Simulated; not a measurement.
# NaPH₂ (triplet): CAM-B3LYP, wB97X-V, wB97M-V over a scan of the scale of all distances, 6-31G, part 2 of 3

Gaussian basis; 6-31G, all electrons in the functionals. Earlier steps stand in the parts before.

**15. wB97X-V, 1.737**

File in.yaml:

```yaml
crystal:
  periodic: [false, false, false]
  atoms:
    - {symbol: P, position_ang: [0.000000, 0.074843, 2.580381]}
    - {symbol: Na, position_ang: [0.000000, -0.024312, -3.828329]}
    - {symbol: H, position_ang: [0.000000, 0.610363, 5.001935]}
    - {symbol: H, position_ang: [0.000000, -2.355724, 3.022632]}
basis:
  gaussian: {orbitals: 6-31G}
magnetization: {spin_polarized: true, initial_magnetization: 2}
hamiltonian: {xc: {name: wB97X-V}}
```

Started as:

```bash
dft run in.yaml --threads 1 --pin off --events-out ev --progress --plain --max-ram 2393MiB
```

The log of the run (excerpt; [...] marks lines left out):

```text
Functional definition: wB97X-V
  name "wB97X-V"
  cite "Mardirossian & Head-Gordon, Phys. Chem. Chem. Phys. 16, 9904 (2014) doi:10.1039/C3CP54374A"
  cite "Becke, J. Chem. Phys. 107, 8554 (1997) doi:10.1063/1.475007"
  cite "Vydrov & Van Voorhis, J. Chem. Phys. 133, 244103 (2010) doi:10.1063/1.3521275"
[...]
      + integral(e_c_pw_opposite_spin*poly(b97_u_opposite, cos0, cos1)) + vv10(b, c)
336 factors; integrals over basis functions are off by at most 3.6e-4 eV
160 factors; integrals over basis functions are off by at most 3.8e-5 eV
[...]
mean field -13726.38554227 eV, -504.4353646000 hartree, gradient 8.2e-5 eV, S^2 3.237782; 6 other end points of the search recorded, 0 dependent functions left out
reference -13726.38554566 eV, -504.4353647247 hartree; 15, 13 occupied and 15, 17 virtual orbitals, 336 factors
Total energy: -13726.38554566 eV, -504.4353647247 hartree
```

Run time: 9 s. Hardware: 1 thread of AMD EPYC 9B45, shared host.

From the report: ⟨S²⟩ of the determinant 3.238 (pure triplet: 2.00). The determinant is far from a pure spin state, so its energy mixes those of several spin states (harmless only where they are near-degenerate, as at dissociation).

From 1.000: +116.5 kcal/mol.

**16. wB97X-V, 2.018**

File in.yaml:

```yaml
crystal:
  periodic: [false, false, false]
  atoms:
    - {symbol: P, position_ang: [0.000000, 0.086950, 2.997818]}
    - {symbol: Na, position_ang: [0.000000, -0.028245, -4.447650]}
    - {symbol: H, position_ang: [0.000000, 0.709103, 5.811114]}
    - {symbol: H, position_ang: [0.000000, -2.736817, 3.511613]}
basis:
  gaussian: {orbitals: 6-31G}
magnetization: {spin_polarized: true, initial_magnetization: 2}
hamiltonian: {xc: {name: wB97X-V}}
```

Launched as before.

The log of the run (excerpt; [...] marks lines left out):

```text
Functional definition: wB97X-V
  name "wB97X-V"
  cite "Mardirossian & Head-Gordon, Phys. Chem. Chem. Phys. 16, 9904 (2014) doi:10.1039/C3CP54374A"
  cite "Becke, J. Chem. Phys. 107, 8554 (1997) doi:10.1063/1.475007"
  cite "Vydrov & Van Voorhis, J. Chem. Phys. 133, 244103 (2010) doi:10.1063/1.3521275"
[...]
      + integral(e_c_pw_opposite_spin*poly(b97_u_opposite, cos0, cos1)) + vv10(b, c)
340 factors; integrals over basis functions are off by at most 2.6e-4 eV
160 factors; integrals over basis functions are off by at most 4.0e-5 eV
[...]
mean field -13725.76736705 eV, -504.4126470799 hartree, gradient 6.5e-5 eV, S^2 3.759813; 6 other end points of the search recorded, 0 dependent functions left out
reference -13725.76737060 eV, -504.4126472102 hartree; 15, 13 occupied and 15, 17 virtual orbitals, 340 factors
Total energy: -13725.76737060 eV, -504.4126472102 hartree
```

Wall time 8.5 s (1 thread of AMD EPYC 9B45, shared host).

From the report: ⟨S²⟩ of the determinant 3.760 (pure triplet: 2.00). The determinant is far from a pure spin state, so its energy mixes those of several spin states (harmless only where they are near-degenerate, as at dissociation).

From 1.000: +130.8 kcal/mol.

**17. wB97X-V, 2.426**

File in.yaml:

```yaml
crystal:
  periodic: [false, false, false]
  atoms:
    - {symbol: P, position_ang: [0.000000, 0.104530, 3.603918]}
    - {symbol: Na, position_ang: [0.000000, -0.033956, -5.346877]}
    - {symbol: H, position_ang: [0.000000, 0.852470, 6.986007]}
    - {symbol: H, position_ang: [0.000000, -3.290148, 4.221592]}
basis:
  gaussian: {orbitals: 6-31G}
magnetization: {spin_polarized: true, initial_magnetization: 2}
hamiltonian: {xc: {name: wB97X-V}}
```

Launched as before.

The log of the run (excerpt; [...] marks lines left out):

```text
Functional definition: wB97X-V
  name "wB97X-V"
  cite "Mardirossian & Head-Gordon, Phys. Chem. Chem. Phys. 16, 9904 (2014) doi:10.1039/C3CP54374A"
  cite "Becke, J. Chem. Phys. 107, 8554 (1997) doi:10.1063/1.475007"
  cite "Vydrov & Van Voorhis, J. Chem. Phys. 133, 244103 (2010) doi:10.1063/1.3521275"
[...]
      + integral(e_c_pw_opposite_spin*poly(b97_u_opposite, cos0, cos1)) + vv10(b, c)
338 factors; integrals over basis functions are off by at most 2.1e-4 eV
160 factors; integrals over basis functions are off by at most 4.1e-5 eV
[...]
mean field -13725.52309837 eV, -504.4036703713 hartree, gradient 3.6e-6 eV, S^2 3.957677; 6 other end points of the search recorded, 0 dependent functions left out
reference -13725.52310240 eV, -504.4036705196 hartree; 15, 13 occupied and 15, 17 virtual orbitals, 338 factors
Total energy: -13725.52310240 eV, -504.4036705196 hartree
```

Run time: 13 s. Hardware: 1 thread of AMD EPYC 9B45, shared host.

From the report: ⟨S²⟩ of the determinant 3.958 (pure triplet: 2.00). The determinant is far from a pure spin state, so its energy mixes those of several spin states (harmless only where they are near-degenerate, as at dissociation).

From 1.000: +136.4 kcal/mol.

**18. wB97M-V, 0.885**

File in.yaml:

```yaml
crystal:
  periodic: [false, false, false]
  atoms:
    - {symbol: P, position_ang: [0.000000, 0.038132, 1.314702]}
    - {symbol: Na, position_ang: [0.000000, -0.012387, -1.950530]}
    - {symbol: H, position_ang: [0.000000, 0.310979, 2.548481]}
    - {symbol: H, position_ang: [0.000000, -1.200239, 1.540028]}
basis:
  gaussian: {orbitals: 6-31G}
magnetization: {spin_polarized: true, initial_magnetization: 2}
hamiltonian: {xc: {name: wB97M-V}}
output: {forces: true, orbitals: {seedname: orbitals}}
```

The command is unchanged.

The log of the run:

```text
Functional definition: wB97M-V
  name "wB97M-V"
  cite "Mardirossian & Head-Gordon, J. Chem. Phys. 144, 214110 (2016) doi:10.1063/1.4952647"
  cite "Becke, J. Chem. Phys. 107, 8554 (1997) doi:10.1063/1.475007"
  cite "Vydrov & Van Voorhis, J. Chem. Phys. 133, 244103 (2010) doi:10.1063/1.3521275"
  # Of w^i u^j: cxij and so on, Table III.
  parameter omega = 0.3/bohr
  parameter cx = 0.15
  parameter cx01 = 1.007
  parameter cx10 = 0.259
  parameter css00 = 0.443
  parameter css04 = -1.437
  parameter css10 = -4.535
  parameter css20 = -3.390
  parameter css43 = 4.278
  parameter cos00 = 1.000
  parameter cos10 = 1.358
  parameter cos20 = 2.924
  parameter cos21 = -8.812
  parameter cos60 = -1.390
  parameter cos61 = 9.142
  parameter b = 6.0
  parameter c = 0.01
  gx(w, u) = 1 - cx + cx01*u + cx10*w
  gss(w, u) = css00 + css04*u^4 + css10*w + css20*w^2 + css43*w^4*u^3
  gos(w, u) = cos00 + cos10*w + (cos20 + cos21*u)*w^2 + (cos60 + cos61*u)*w^6
  exchange = spin_sum(e_x_unif_sr(omega)*gx(b97_w, b97_u_x)) + cx*exact_x_sr(omega) + exact_x_lr(omega)
  correlation = spin_sum(e_c_pw_mod_same_spin*gss(b97_w, b97_u_same))
      + integral(e_c_pw_mod_opposite_spin*gos(b97_w_opposite, b97_u_opposite)) + vv10(b, c)
336 factors; integrals over basis functions are off by at most 1.7e-4 eV
160 factors; integrals over basis functions are off by at most 3.1e-5 eV
mean field evaluation 1: about -13731.5243 eV, gradient 3.9e0 eV
mean field evaluation 2: about -13731.7211 eV, gradient 1.1e0 eV
mean field evaluation 4: about -13731.7775 eV, gradient 4.2e-1 eV
mean field evaluation 8: about -13731.7820 eV, gradient 4.6e-3 eV
mean field evaluation 16: about -13731.7820 eV, gradient 5.9e-5 eV
mean field -13731.78204657 eV, -504.6336824754 hartree, gradient 5.9e-5 eV, S^2 2.001498; 0 other end points of the search recorded, 0 dependent functions left out
the calculation of the forces begins
reference -13731.78209328 eV, -504.6336841918 hartree; 15, 13 occupied and 15, 17 virtual orbitals, 336 factors
Total energy: -13731.78209328 eV, -504.6336841918 hartree
Atom 0 at     0.000000     0.038132     1.314702 Å, force    -0.000000     4.141230    -6.071067 eV/Å
Atom 1 at     0.000000    -0.012387    -1.950530 Å, force    -0.000000     0.029119    -0.074495 eV/Å
Atom 2 at     0.000000     0.310979     2.548481 Å, force     0.000000     1.608070     5.421862 eV/Å
Atom 3 at     0.000000    -1.200239     1.540028 Å, force     0.000000    -5.778420     0.723700 eV/Å
Dipole moment:     0.000000    -0.044440     0.662724 e Å
```

Wall time 3.2 s (1 thread of AMD EPYC 9B45, shared host); peak memory 0.25 GiB.

From the report: ⟨S²⟩ of the determinant 2.001 (pure triplet: 2.00).

**19. wB97M-V, 1.000**

File in.yaml:

```yaml
crystal:
  periodic: [false, false, false]
  atoms:
    - {symbol: P, position_ang: [0.000000, 0.043087, 1.485539]}
    - {symbol: Na, position_ang: [0.000000, -0.013997, -2.203989]}
    - {symbol: H, position_ang: [0.000000, 0.351389, 2.879640]}
    - {symbol: H, position_ang: [0.000000, -1.356203, 1.740145]}
basis:
  gaussian: {orbitals: 6-31G}
magnetization: {spin_polarized: true, initial_magnetization: 2}
hamiltonian: {xc: {name: wB97M-V}}
output: {forces: true, orbitals: {seedname: orbitals}}
```

Launched as before.

The log of the run:

```text
Functional definition: wB97M-V
  name "wB97M-V"
  cite "Mardirossian & Head-Gordon, J. Chem. Phys. 144, 214110 (2016) doi:10.1063/1.4952647"
  cite "Becke, J. Chem. Phys. 107, 8554 (1997) doi:10.1063/1.475007"
  cite "Vydrov & Van Voorhis, J. Chem. Phys. 133, 244103 (2010) doi:10.1063/1.3521275"
  # Of w^i u^j: cxij and so on, Table III.
  parameter omega = 0.3/bohr
  parameter cx = 0.15
  parameter cx01 = 1.007
  parameter cx10 = 0.259
  parameter css00 = 0.443
  parameter css04 = -1.437
  parameter css10 = -4.535
  parameter css20 = -3.390
  parameter css43 = 4.278
  parameter cos00 = 1.000
  parameter cos10 = 1.358
  parameter cos20 = 2.924
  parameter cos21 = -8.812
  parameter cos60 = -1.390
  parameter cos61 = 9.142
  parameter b = 6.0
  parameter c = 0.01
  gx(w, u) = 1 - cx + cx01*u + cx10*w
  gss(w, u) = css00 + css04*u^4 + css10*w + css20*w^2 + css43*w^4*u^3
  gos(w, u) = cos00 + cos10*w + (cos20 + cos21*u)*w^2 + (cos60 + cos61*u)*w^6
  exchange = spin_sum(e_x_unif_sr(omega)*gx(b97_w, b97_u_x)) + cx*exact_x_sr(omega) + exact_x_lr(omega)
  correlation = spin_sum(e_c_pw_mod_same_spin*gss(b97_w, b97_u_same))
      + integral(e_c_pw_mod_opposite_spin*gos(b97_w_opposite, b97_u_opposite)) + vv10(b, c)
336 factors; integrals over basis functions are off by at most 2.5e-4 eV
160 factors; integrals over basis functions are off by at most 3.2e-5 eV
mean field evaluation 1: about -13732.4798 eV, gradient 3.6e0 eV
mean field evaluation 2: about -13732.6632 eV, gradient 1.1e0 eV
mean field evaluation 4: about -13732.7082 eV, gradient 4.4e-1 eV
mean field evaluation 8: about -13732.7132 eV, gradient 8.1e-3 eV
mean field evaluation 16: about -13732.7132 eV, gradient 2.7e-5 eV
mean field -13732.71324682 eV, -504.6679034533 hartree, gradient 2.7e-5 eV, S^2 2.001545; 0 other end points of the search recorded, 0 dependent functions left out
the calculation of the forces begins
reference -13732.71329303 eV, -504.6679051515 hartree; 15, 13 occupied and 15, 17 virtual orbitals, 336 factors
Total energy: -13732.71329303 eV, -504.6679051515 hartree
Atom 0 at     0.000000     0.043087     1.485539 Å, force    -0.000000     0.350002    -0.483536 eV/Å
Atom 1 at     0.000000    -0.013997    -2.203989 Å, force    -0.000000     0.010418    -0.004075 eV/Å
Atom 2 at     0.000000     0.351389     2.879640 Å, force     0.000000     0.213142     0.465419 eV/Å
Atom 3 at     0.000000    -1.356203     1.740145 Å, force     0.000000    -0.573562     0.022192 eV/Å
Dipole moment:     0.000000    -0.059357     0.432914 e Å
```

Run time: 3.1 s. Hardware: 1 thread of AMD EPYC 9B45, shared host; peak memory 0.26 GiB.

From the report: ⟨S²⟩ of the determinant 2.002 (pure triplet: 2.00).

**20. wB97M-V, 1.113**

File in.yaml:

```yaml
crystal:
  periodic: [false, false, false]
  atoms:
    - {symbol: P, position_ang: [0.000000, 0.047956, 1.653405]}
    - {symbol: Na, position_ang: [0.000000, -0.015578, -2.453040]}
    - {symbol: H, position_ang: [0.000000, 0.391096, 3.205039]}
    - {symbol: H, position_ang: [0.000000, -1.509454, 1.936781]}
basis:
  gaussian: {orbitals: 6-31G}
magnetization: {spin_polarized: true, initial_magnetization: 2}
hamiltonian: {xc: {name: wB97M-V}}
output: {orbitals: {seedname: orbitals}}
```

Launched as before.

The log of the run:

```text
Functional definition: wB97M-V
  name "wB97M-V"
  cite "Mardirossian & Head-Gordon, J. Chem. Phys. 144, 214110 (2016) doi:10.1063/1.4952647"
  cite "Becke, J. Chem. Phys. 107, 8554 (1997) doi:10.1063/1.475007"
  cite "Vydrov & Van Voorhis, J. Chem. Phys. 133, 244103 (2010) doi:10.1063/1.3521275"
  # Of w^i u^j: cxij and so on, Table III.
  parameter omega = 0.3/bohr
  parameter cx = 0.15
  parameter cx01 = 1.007
  parameter cx10 = 0.259
  parameter css00 = 0.443
  parameter css04 = -1.437
  parameter css10 = -4.535
  parameter css20 = -3.390
  parameter css43 = 4.278
  parameter cos00 = 1.000
  parameter cos10 = 1.358
  parameter cos20 = 2.924
  parameter cos21 = -8.812
  parameter cos60 = -1.390
  parameter cos61 = 9.142
  parameter b = 6.0
  parameter c = 0.01
  gx(w, u) = 1 - cx + cx01*u + cx10*w
  gss(w, u) = css00 + css04*u^4 + css10*w + css20*w^2 + css43*w^4*u^3
  gos(w, u) = cos00 + cos10*w + (cos20 + cos21*u)*w^2 + (cos60 + cos61*u)*w^6
  exchange = spin_sum(e_x_unif_sr(omega)*gx(b97_w, b97_u_x)) + cx*exact_x_sr(omega) + exact_x_lr(omega)
  correlation = spin_sum(e_c_pw_mod_same_spin*gss(b97_w, b97_u_same))
      + integral(e_c_pw_mod_opposite_spin*gos(b97_w_opposite, b97_u_opposite)) + vv10(b, c)
336 factors; integrals over basis functions are off by at most 2.8e-4 eV
160 factors; integrals over basis functions are off by at most 3.4e-5 eV
mean field evaluation 1: about -13732.2412 eV, gradient 3.2e0 eV
mean field evaluation 2: about -13732.4114 eV, gradient 1.1e0 eV
mean field evaluation 4: about -13732.4505 eV, gradient 4.8e-1 eV
mean field evaluation 8: about -13732.4572 eV, gradient 2.0e-2 eV
mean field evaluation 16: about -13732.4572 eV, gradient 4.7e-5 eV
mean field -13732.45724326 eV, -504.6584954958 hartree, gradient 4.7e-5 eV, S^2 2.002189; 0 other end points of the search recorded, 0 dependent functions left out
reference -13732.45729018 eV, -504.6584972204 hartree; 15, 13 occupied and 15, 17 virtual orbitals, 336 factors
Total energy: -13732.45729018 eV, -504.6584972204 hartree
```

Run time: 2.8 s. Hardware: 1 thread of AMD EPYC 9B45, shared host; peak memory 0.25 GiB.

From the report: ⟨S²⟩ of the determinant 2.002 (pure triplet: 2.00).

From 1.000: +5.9 kcal/mol.

**21. wB97M-V, 1.277**

File in.yaml:

```yaml
crystal:
  periodic: [false, false, false]
  atoms:
    - {symbol: P, position_ang: [0.000000, 0.055022, 1.897033]}
    - {symbol: Na, position_ang: [0.000000, -0.017874, -2.814494]}
    - {symbol: H, position_ang: [0.000000, 0.448724, 3.677300]}
    - {symbol: H, position_ang: [0.000000, -1.731871, 2.222165]}
basis:
  gaussian: {orbitals: 6-31G}
magnetization: {spin_polarized: true, initial_magnetization: 2}
hamiltonian: {xc: {name: wB97M-V}}
output: {orbitals: {seedname: orbitals}}
```

Same command.

The log of the run:

```text
Functional definition: wB97M-V
  name "wB97M-V"
  cite "Mardirossian & Head-Gordon, J. Chem. Phys. 144, 214110 (2016) doi:10.1063/1.4952647"
  cite "Becke, J. Chem. Phys. 107, 8554 (1997) doi:10.1063/1.475007"
  cite "Vydrov & Van Voorhis, J. Chem. Phys. 133, 244103 (2010) doi:10.1063/1.3521275"
  # Of w^i u^j: cxij and so on, Table III.
  parameter omega = 0.3/bohr
  parameter cx = 0.15
  parameter cx01 = 1.007
  parameter cx10 = 0.259
  parameter css00 = 0.443
  parameter css04 = -1.437
  parameter css10 = -4.535
  parameter css20 = -3.390
  parameter css43 = 4.278
  parameter cos00 = 1.000
  parameter cos10 = 1.358
  parameter cos20 = 2.924
  parameter cos21 = -8.812
  parameter cos60 = -1.390
  parameter cos61 = 9.142
  parameter b = 6.0
  parameter c = 0.01
  gx(w, u) = 1 - cx + cx01*u + cx10*w
  gss(w, u) = css00 + css04*u^4 + css10*w + css20*w^2 + css43*w^4*u^3
  gos(w, u) = cos00 + cos10*w + (cos20 + cos21*u)*w^2 + (cos60 + cos61*u)*w^6
  exchange = spin_sum(e_x_unif_sr(omega)*gx(b97_w, b97_u_x)) + cx*exact_x_sr(omega) + exact_x_lr(omega)
  correlation = spin_sum(e_c_pw_mod_same_spin*gss(b97_w, b97_u_same))
      + integral(e_c_pw_mod_opposite_spin*gos(b97_w_opposite, b97_u_opposite)) + vv10(b, c)
336 factors; integrals over basis functions are off by at most 3.0e-4 eV
160 factors; integrals over basis functions are off by at most 3.7e-5 eV
mean field evaluation 1: about -13731.0072 eV, gradient 2.6e0 eV
mean field evaluation 2: about -13731.1940 eV, gradient 1.2e0 eV
mean field evaluation 4: about -13731.2358 eV, gradient 5.9e-1 eV
mean field evaluation 8: about -13731.2511 eV, gradient 7.7e-2 eV
mean field evaluation 16: about -13731.2516 eV, gradient 2.1e-4 eV
mean field -13731.25155848 eV, -504.6141873974 hartree, gradient 8.1e-5 eV, S^2 2.007766; 0 other end points of the search recorded, 0 dependent functions left out
reference -13731.25160615 eV, -504.6141891493 hartree; 15, 13 occupied and 15, 17 virtual orbitals, 336 factors
Total energy: -13731.25160615 eV, -504.6141891493 hartree
```

Wall time 3 s (1 thread of AMD EPYC 9B45, shared host); peak memory 0.26 GiB.

From the report: ⟨S²⟩ of the determinant 2.008 (pure triplet: 2.00).

From 1.000: +33.7 kcal/mol.

**22. wB97M-V, 1.511**

File in.yaml:

```yaml
crystal:
  periodic: [false, false, false]
  atoms:
    - {symbol: P, position_ang: [0.000000, 0.065105, 2.244649]}
    - {symbol: Na, position_ang: [0.000000, -0.021149, -3.330227]}
    - {symbol: H, position_ang: [0.000000, 0.530949, 4.351136]}
    - {symbol: H, position_ang: [0.000000, -2.049222, 2.629359]}
basis:
  gaussian: {orbitals: 6-31G}
magnetization: {spin_polarized: true, initial_magnetization: 2}
hamiltonian: {xc: {name: wB97M-V}}
output: {orbitals: {seedname: orbitals}}
```

Launched as before.

The log of the run:

```text
Functional definition: wB97M-V
  name "wB97M-V"
  cite "Mardirossian & Head-Gordon, J. Chem. Phys. 144, 214110 (2016) doi:10.1063/1.4952647"
  cite "Becke, J. Chem. Phys. 107, 8554 (1997) doi:10.1063/1.475007"
  cite "Vydrov & Van Voorhis, J. Chem. Phys. 133, 244103 (2010) doi:10.1063/1.3521275"
  # Of w^i u^j: cxij and so on, Table III.
  parameter omega = 0.3/bohr
  parameter cx = 0.15
  parameter cx01 = 1.007
  parameter cx10 = 0.259
  parameter css00 = 0.443
  parameter css04 = -1.437
  parameter css10 = -4.535
  parameter css20 = -3.390
  parameter css43 = 4.278
  parameter cos00 = 1.000
  parameter cos10 = 1.358
  parameter cos20 = 2.924
  parameter cos21 = -8.812
  parameter cos60 = -1.390
  parameter cos61 = 9.142
  parameter b = 6.0
  parameter c = 0.01
  gx(w, u) = 1 - cx + cx01*u + cx10*w
  gss(w, u) = css00 + css04*u^4 + css10*w + css20*w^2 + css43*w^4*u^3
  gos(w, u) = cos00 + cos10*w + (cos20 + cos21*u)*w^2 + (cos60 + cos61*u)*w^6
  exchange = spin_sum(e_x_unif_sr(omega)*gx(b97_w, b97_u_x)) + cx*exact_x_sr(omega) + exact_x_lr(omega)
  correlation = spin_sum(e_c_pw_mod_same_spin*gss(b97_w, b97_u_same))
      + integral(e_c_pw_mod_opposite_spin*gos(b97_w_opposite, b97_u_opposite)) + vv10(b, c)
336 factors; integrals over basis functions are off by at most 2.6e-4 eV
160 factors; integrals over basis functions are off by at most 3.6e-5 eV
mean field evaluation 1: about -13726.7495 eV, gradient 6.9e0 eV
mean field evaluation 2: about -13728.2894 eV, gradient 6.9e0 eV
mean field evaluation 4: about -13729.0201 eV, gradient 1.1e0 eV
mean field evaluation 8: about -13729.0918 eV, gradient 3.7e-1 eV
mean field evaluation 16: about -13729.1267 eV, gradient 9.5e-3 eV
mean field evaluation 32: about -13728.9641 eV, gradient 8.4e-1 eV
mean field -13729.12668665 eV, -504.5360997979 hartree, gradient 2.5e-5 eV, S^2 2.176174; 4 other end points of the search recorded, 0 dependent functions left out
reference -13729.12673612 eV, -504.5361016160 hartree; 15, 13 occupied and 15, 17 virtual orbitals, 336 factors
Total energy: -13729.12673612 eV, -504.5361016160 hartree
```

Wall time 5.5 s (1 thread of AMD EPYC 9B45, shared host); peak memory 0.25 GiB.

From the report: ⟨S²⟩ of the determinant 2.176 (pure triplet: 2.00).

From 1.000: +82.7 kcal/mol.

(Part 2 of 3 ends here.)
